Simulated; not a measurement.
Property card for BaO

BaO:
```yaml
crystal:
  lattice:
    - [0.00000, 2.74492, 2.74492]
    - [2.74492, 0.00000, 2.74492]
    - [2.74492, 2.74492, 0.00000]
  atoms:
    - { symbol: Ba, position: [0.00000, 0.00000, 0.00000] }
    - { symbol: O, position: [0.50000, 0.50000, 0.50000] }
```

Space group Fm-3m (No. 225), rock salt; conventional cell a = b = c = 5.490 Å, α = β = γ = 90.00°.

Method: the unnamed program at the PBEsol level (PAW). Geometry: relaxed at this level of theory. Other levels are named where they apply.

### Cell and energy

```yaml
volume_per_atom: 20.68 Å³
density: 6.16 g/cm³
Formation energy from the elements (no fitted shifts): -2.57 eV/atom
```

### Electronic structure

```yaml
band_gap: 1.84 eV (direct)
valence_band_maximum: at X
conduction_band_minimum: at X (3 equivalent valleys)
electron_effective_mass: 0.38, 0.38, 1.2 mₑ (principal values)
Electron effective mass with spin–orbit coupling: 0.38, 0.38, 1.2 mₑ (principal values)
hole_effective_mass: 0.39, 3.5, 3.5 mₑ (principal values)
Hole effective mass with spin–orbit coupling: 0.42, 2.3, 2.3 mₑ (principal values)
HSE06 gap on the PBEsol cell: 3.22 eV
Gap with spin–orbit coupling: 1.79 eV
```

### Mechanics

```yaml
Bulk modulus (Birch–Murnaghan fit): 77.7 GPa
Pressure derivative B′: 4.6
Elastic constants (relaxed ions, GPa): C11 = 135, C12 = 49.2, C44 = 34.4
mechanical_stability: stable (all eigenvalues of C positive)
hill_bulk_and_shear_moduli: 77.8 and 37.6 GPa
Young's modulus: 97.1 GPa
Poisson's ratio: 0.29
debye_temperature_from_the_elastic_constants: 299 K
```

### Dielectric response

```yaml
Electronic dielectric constant ε∞ (DFPT): 4.28
Born charges (a third of the trace): Ba +2.78, O -2.78 e
```

Measured values beside these (the calculation is for a static lattice, so differences also hold thermal and zero-point effects unless the basis says static lattice):

```tsv
quantity	measured	PBEsol	basis and source
gap (eV)	4.40	1.84 (1.79 with spin–orbit coupling); HSE06 3.22	temperature not stated; as given in arXiv:2211.14644
a (Å)	5.540	5.490	room temperature; 300 K; as given in Juan A. Santana, Jaron T. Krogel, Paul R. C. Kent et al., The Journal of Chemical Physics (2016), arXiv:1608.06321
B₀ (GPa)	74.1	77.7	room temperature; 300 K; as given in Juan A. Santana, Jaron T. Krogel, Paul R. C. Kent et al., The Journal of Chemical Physics (2016), arXiv:1608.06321
ε∞	3.61	4.28	temperature not stated; as given in Aleksandr Pishtshev, Physica B Condensed Matter (2010), arXiv:1006.0353
K_Hill (GPa)	75.4	77.8	temperature not stated; as given in Cormac Toher, Corey Oses, Jose J. Plata et al., Physical Review Materials (2017), arXiv:1611.05714
G_Hill (GPa)	35.4	37.6	temperature not stated; as given in Cormac Toher, Corey Oses, Jose J. Plata et al., Physical Review Materials (2017), arXiv:1611.05714
C11 (GPa)	126	135	temperature not stated; as given in arXiv:1811.08464
C12 (GPa)	50.0	49.2	temperature not stated; as given in arXiv:1811.08464
C44 (GPa)	33.7	34.4	temperature not stated; as given in arXiv:1811.08464
```

Symmetry was held in the PBEsol relaxation. The references are the lowest solids computed at this level, not always the standard phases (solids in place of the gases). Scalar-relativistic: spin–orbit coupling is off unless named, which matters more the heavier the elements.

Potentials: the later of the program's two PAW sets.
